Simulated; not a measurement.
Superlattices of relaxed bulk Ag (Fm-3m, 16.66 Å³/atom, gap on the mesh 0.00 eV) and Ir in the same structure; m/n counts planes of the exchanged element, first for Ag. Cell and atoms are relaxed, and the formation energy counts from both relaxed end members.

Computed with DFT PBEsol, scalar-relativistic, plane waves, PAW.

Cutoff 420 eV, Gaussian smearing of 0.10 eV, energies at zero smearing, symmetry of each start kept, no spin polarisation.

```json
{"start": "2/4 along [111]", "atoms": "6", "k mesh": "12×12×4", "formation energy (meV/atom)": "122.7", "volume (Å³/atom)": "14.76"}
{"start": "3/1 along [001]", "atoms": "4", "k mesh": "12×12×6", "formation energy (meV/atom)": "293.8", "volume (Å³/atom)": "15.85"}
{"start": "1/3 along [001]", "atoms": "4", "k mesh": "14×14×6", "formation energy (meV/atom)": "207.9", "volume (Å³/atom)": "14.67"}
{"start": "2/1 along [001]", "atoms": "3", "k mesh": "14×14×14", "formation energy (meV/atom)": "372.0", "volume (Å³/atom)": "15.63"}
```

Zero in every row: gap on the mesh (eV).

Spin-orbit coupling is left out, which matters for the bands of heavy elements.

Small energy differences in metals hang on the k mesh (about 10 mJ/m² or 1 to 2 meV/atom on the mesh of the relaxation).

Cost: 4 runs of about 7.6 core-minutes in all, on Intel Xeon Platinum 8488C (Sapphire Rapids) (shared hosts).